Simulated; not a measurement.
# PH4 (doublet): the correlation ladder at scale of all distances = 0.868, 6-31G, part 2 of 2

Gaussian basis; 6-31G, core rule «outside noble gas», up to 5 orbitals frozen. The steps go on from the part before.

### Step 14. CASSCF and MRCISD+Q, 9 electrons in 8 orbitals

in.yaml

```yaml
crystal:
  periodic: [false, false, false]
  atoms:
    - {symbol: P, position_ang: [0.039604, 0.000000, 0.000000]}
    - {symbol: H, position_ang: [0.140249, 0.000000, -1.314732]}
    - {symbol: H, position_ang: [-0.748763, 0.935911, 0.000000]}
    - {symbol: H, position_ang: [-0.748763, -0.935911, 0.000000]}
    - {symbol: H, position_ang: [0.140249, 0.000000, 1.314732]}
basis:
  gaussian: {orbitals: 6-31G}
magnetization: {spin_polarized: false, initial_magnetization: 1}
correlation: {method: fic_mrcisd_q, electrons: outside_noble_gas, active_space: {window: {electrons: 9, orbitals: 8}, shells: [{species: H, l: s, shell: 1}, {species: P, l: s, shell: 3}, {species: P, l: p, shell: 3}]}}
```

Run with:

```console
dft run in.yaml --threads 1 --pin off --events-out ev --progress --plain --max-ram 2393MiB
```

The program printed, cut to the lines that bear on the results:

```text
Functional definition: HF
  name "HF"
  cite "Fock, Z. Phys. 61, 126 (1930) doi:10.1007/BF01340294"
  parent pbe
[...]
453 factors; integrals over basis functions are off by at most 3.5e-8 eV
[...]
mean field -9327.51558178 eV, -342.7798752131 hartree, gradient 2.2e-6 eV, S^2 0.750000; 0 other end points of the search recorded, 0 dependent functions left out
reference -9327.51558178 eV, -342.7798752131 hartree; 10, 9 occupied and 11, 12 virtual orbitals, 453 factors
state -9328.88655568 eV, -342.8302575749 hartree
contracted CI cycle   1: correlation 0.00000000 eV, 0.0000000000 hartree, residual 7.37e0 eV
contracted CI cycle   2: correlation -0.94811055 eV, -0.0348424201 hartree, residual 1.63e0 eV
contracted CI cycle   3: correlation -0.99249389 eV, -0.0364734778 hartree, residual 3.22e-1 eV
contracted CI cycle   4: correlation -0.99451453 eV, -0.0365477350 hartree, residual 8.84e-2 eV
contracted CI cycle   5: correlation -0.99463781 eV, -0.0365522652 hartree, residual 2.05e-2 eV
contracted CI cycle   6: correlation -0.99464562 eV, -0.0365525523 hartree, residual 5.29e-3 eV
contracted CI cycle   7: correlation -0.99464611 eV, -0.0365525704 hartree, residual 1.46e-3 eV
state -9328.88655568 eV, -342.8302575749 hartree; corrected -9329.90137481 eV, -342.8675514901 hartree
Total energy: -9329.90137481 eV, -342.8675514901 hartree
Checks for a lower state left out: starts, orbital_swaps
```

It took 2.7 s on 1 thread of Arm Neoverse V1, shared host.

From the report: 1,000 determinants; active occupations 1.99, 1.98, 1.98, 1.98, 1.00, 0.02, 0.02, 0.01.

### Step 15. CASSCF and NEVPT2, 9 electrons in 8 orbitals

Edit in.yaml of step 14 so:

```diff
@@ -11,2 +11,2 @@
 magnetization: {spin_polarized: false, initial_magnetization: 1}
-correlation: {method: fic_mrcisd_q, electrons: outside_noble_gas, active_space: {window: {electrons: 9, orbitals: 8}, shells: [{species: H, l: s, shell: 1}, {species: P, l: s, shell: 3}, {species: P, l: p, shell: 3}]}}
+correlation: {method: sc_nevpt2, electrons: outside_noble_gas, active_space: {window: {electrons: 9, orbitals: 8}, shells: [{species: H, l: s, shell: 1}, {species: P, l: s, shell: 3}, {species: P, l: p, shell: 3}]}}
```

Launched as before.

The program printed:

```text
Functional definition: HF
  name "HF"
  cite "Fock, Z. Phys. 61, 126 (1930) doi:10.1007/BF01340294"
  parent pbe
  exchange = exact_x
  correlation = 0
453 factors; integrals over basis functions are off by at most 3.5e-8 eV
mean field evaluation 1: about -9327.0453 eV, gradient 9.8e0 eV
mean field evaluation 2: about -9327.0516 eV, gradient 9.8e0 eV
mean field evaluation 4: about -9327.5148 eV, gradient 2.8e-1 eV
mean field evaluation 8: about -9327.5156 eV, gradient 9.5e-7 eV
mean field -9327.51558178 eV, -342.7798752131 hartree, gradient 2.2e-6 eV, S^2 0.750000; 0 other end points of the search recorded, 0 dependent functions left out
reference -9327.51558178 eV, -342.7798752131 hartree; 10, 9 occupied and 11, 12 virtual orbitals, 453 factors
state -9328.88655568 eV, -342.8302575749 hartree
state -9328.88655568 eV, -342.8302575749 hartree; corrected -9329.64630973 eV, -342.8581780212 hartree
Total energy: -9329.64630973 eV, -342.8581780212 hartree
Checks for a lower state left out: starts, orbital_swaps
```

Wall time 2 s (1 thread of Arm Neoverse V1, shared host).

From the report: 1,000 determinants; active occupations 1.99, 1.98, 1.98, 1.98, 1.00, 0.02, 0.02, 0.01.

### Step 16. Full CI

Edit in.yaml of step 15 so:

```diff
@@ -11,2 +11,2 @@
 magnetization: {spin_polarized: false, initial_magnetization: 1}
-correlation: {method: sc_nevpt2, electrons: outside_noble_gas, active_space: {window: {electrons: 9, orbitals: 8}, shells: [{species: H, l: s, shell: 1}, {species: P, l: s, shell: 3}, {species: P, l: p, shell: 3}]}}
+correlation: {method: fci, electrons: outside_noble_gas}
```

Launched as before.

The program printed:

```text
Functional definition: HF
  name "HF"
  cite "Fock, Z. Phys. 61, 126 (1930) doi:10.1007/BF01340294"
  parent pbe
  exchange = exact_x
  correlation = 0
453 factors; integrals over basis functions are off by at most 3.5e-8 eV
mean field evaluation 1: about -9327.0453 eV, gradient 9.8e0 eV
mean field evaluation 2: about -9327.0516 eV, gradient 9.8e0 eV
mean field evaluation 4: about -9327.5148 eV, gradient 2.8e-1 eV
mean field evaluation 8: about -9327.5156 eV, gradient 9.5e-7 eV
mean field -9327.51558178 eV, -342.7798752131 hartree, gradient 2.2e-6 eV, S^2 0.750000; 0 other end points of the search recorded, 0 dependent functions left out
mean field evaluation 16: about -9327.6194 eV, gradient 4.6e-1 eV
5 core orbitals not correlated: weight in the atoms' cores, before any rotation towards them, 1.000 or more for the frozen orbitals, at most 0.000 for the correlated occupied ones
reference -9327.51558178 eV, -342.7798752131 hartree; 5, 4 occupied and 11, 12 virtual orbitals, 453 factors
state -9329.90734089 eV, -342.8677707394 hartree
Total energy: -9329.90734089 eV, -342.8677707394 hartree
```

Run time: 14 s. Hardware: 1 thread of Arm Neoverse V1, shared host.

From the report: 1,989,600 determinants, symmetry A1.

### Step 17. Natural occupations

Natural occupations of the FCI state about the gap (report; correlated orbitals 1 to 10): 1.987, 1.974, 1.974, 1.973, 1.000, 0.024, 0.021, 0.016, 0.009, 0.006. The count of effectively unpaired electrons, Σ n²(2 − n)², is 1.01; a single determinant of this spin has 1.

### Step 18. The ladder

The yardstick is full CI for this spin, exact in this basis with these frozen cores. Rows without a time come out of other runs: HF, MP2 and CCSD of CCSD(T), CCSDT of CCSDT(Q), CASSCF and MRCISD of the multireference runs.

Differences are taken before rounding.

| method | energy from the lowest RHF (meV) | from FCI (meV) | time |
| --- | --- | --- | --- |
| RHF | 0.0 | +2391.9 |  |
| UHF | -107.3 | +2284.5 |  |
| RMP2 | -1800.3 | +591.6 |  |
| UMP2 | -1807.5 | +584.4 |  |
| CISD | -2288.0 | +103.9 | 0.54 s |
| RCCSD | -2361.3 | +30.6 |  |
| UCCSD | -2362.2 | +29.7 |  |
| RCCSD(T) | -2384.3 | +7.6 | 0.39 s |
| UCCSD(T) | -2384.2 | +7.7 | 0.91 s |
| BCCD(T) | -2384.2 | +7.7 | 0.48 s |
| RCCSDT | -2391.1 | +0.8 |  |
| UCCSDT | -2391.2 | +0.7 |  |
| CISDTQ | -2390.0 | +1.9 | 2.3 s |
| RCCSDT(Q) | -2391.8 | +0.1 | 3.1 s |
| UCCSDT(Q) | -2391.8 | +0.1 | 2.7 s |
| RCCSDTQ | -2391.9 | 0.0 | 22 s |
| UCCSDTQ | -2391.9 | 0.0 | 22 s |
| CASSCF pair | -369.2 | +2022.7 |  |
| NEVPT2 pair | -1883.4 | +508.5 | 0.39 s |
| CASSCF valence | -1371.1 | +1020.8 |  |
| NEVPT2 valence | -2130.9 | +261.0 | 2 s |
| MRCISD valence | -2365.7 | +26.1 |  |
| MRCISD+Q valence | -2385.9 | +6.0 | 2.7 s |
| FCI | -2391.9 | 0 | 14 s |

Among the levels timed on like hardware and quicker than the yardstick, those that no quicker one beats, quickest first: RCCSD(T) (0.39 s, +7.6 meV); CISDTQ (2.3 s, +1.9 meV); UCCSDT(Q) (2.7 s, +0.1 meV).

Not comparable, so not listed: CASSCF and MRCISD+Q, 3 electrons in 3 orbitals (they don't share determinant, frozen orbitals or solution with the rows shown, or repeat one).

### Step 19. Outcome

What follows sums up all 2 parts.

| quantity | value |
| --- | --- |
| FCI below the RHF energy | -2.3919 eV |
| RMP2 from FCI | +591.6 meV |
| UMP2 from FCI | +584.4 meV |
| RCCSD from FCI | +30.6 meV |
| RCCSD(T) from FCI | +7.6 meV |
| UCCSD(T) from FCI | +7.7 meV |
| RCCSDT(Q) from FCI | +0.1 meV |
| UCCSDT(Q) from FCI | +0.1 meV |
| NEVPT2 pair from FCI | +508.5 meV |
| NEVPT2 valence from FCI | +261.0 meV |
| MRCISD+Q valence from FCI | +6.0 meV |
| levels within 1 kcal/mol (43 meV) | RCCSD, UCCSD, RCCSD(T), UCCSD(T), BCCD(T), RCCSDT, UCCSDT, CISDTQ, RCCSDT(Q), UCCSDT(Q), RCCSDTQ, UCCSDTQ, MRCISD valence, MRCISD+Q valence |
| T1 diagnostic | 0.014 |
| effectively unpaired electrons | 1.01 |

What this shows: RCCSD(T) lands +7.6 meV from the yardstick (0.3 % of the correlation energy). One determinant dominates. Of the multireference levels listed MRCISD+Q valence comes nearest in total energy (+6.0 meV), which doesn't show that its space is the better one. These misses are within one basis, not against nature; the frozen cores of restricted and unrestricted runs differ, which can shift their rows.

UCCSDT(Q) reaches 0.1 meV from the reference in 2.7 s, where FCI took 14 s; the quickest level in the cost chart, RCCSD(T), takes 0.39 s and misses by 7.6 meV.
